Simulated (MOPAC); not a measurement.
# RM1 run of NCO (SMILES [N]=C=O)

Aim: a geometry optimisation of NCO. 

Program for the calculation: MOPAC 23.2.5.

10 further runs of the same task are left out: 10 set aside as unsound or not needed.

**1. The system as given**

NCO: 3 atoms, total charge 0, spin state doublet. As SMILES, `[N]=C=O`. All atoms were displaced at random from a relaxed shape. The run starts from this shape.

Bond lengths: N1–C2 1.225 Å, C2–O3 1.171 Å. Angles: N1–C2–O3 179.6°.

**2. A geometry optimisation at RM1**

input.mop

```
RM1 DISP GRADIENTS CYCLES=300 PRECISE GNORM=0.05 UHF DOUBLET AUX(PRECISION=6) THREADS=1
CNO

N 0.972299 1 0.416362 1 0.586292 1
C -0.008634 1 -0.012832 1 -0.008201 1
O -0.949427 1 -0.426219 1 -0.569992 1
```

On the command line:

```bash
$ mopac input.mop
```

Q: Predict the results. Wanted: total energy at the end; dipole moment; HOMO energy; LUMO energy; heat of formation; ⟨S²⟩.

**Answer.** As computed:

Level: RM1.

| quantity | value |
| --- | --- |
| total energy at the end | -23.82772 Eh |
| dipole moment | 0.94 D |
| HOMO energy (over α and β) | -11.43 eV |
| LUMO energy (over α and β) | -2.70 eV |
| heat of formation | 34.7 kcal/mol |
| ⟨S²⟩ | 0.834 |

What this shows: At the final geometry: Bond lengths: N1–C2 1.239 Å, C2–O3 1.195 Å. Angles: N1–C2–O3 180.0°. The optimisation took 7 steps and changed the energy by -0.040 eV. The measured dipole moment is 0.64 D (NIST CCCBDB); the computed value is 0.30 D (47 %) too high.

**Sources of the measured values.**

NIST CCCBDB quotes, for the gas: dipole moment 0.64 D.

Timing: the MOPAC run behind this (3 atoms in its input) needed 0.04 s of wall time on one thread of Arm Neoverse N1. The host was shared with other jobs.
